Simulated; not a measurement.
We consider fcc Ni, described by PBE (PAW).

Run with plane-wave cutoff 500 eV, 36×36×36 k mesh, Fermi–Dirac smearing 0.1 eV, spin-polarised with parallel moments, scalar-relativistic PAW data made under PBE.

Computed at the level's own relaxed cell.

Question: Estimate the volume per atom and lattice constant a that the calculation returns.

Answer: 
* **volume per atom**: 10.91 Å³/atom
* **lattice constant a**: 3.520 Å

Measured, for comparison: equilibrium volume per atom 10.79 Å³/atom, lattice constant a 3.508 Å (static lattice: zero-point anharmonic expansion removed; as tabulated in Mejia-Rodriguez and Trickey (2018), arXiv:1807.09216). Computed (rounded) less measured: equilibrium volume per atom +1.1 %, lattice constant a +0.3 %.

Note: the magnetic order was assumed, not searched for or taken from measurement.

The computed numbers hold no vibrational or temperature effects.
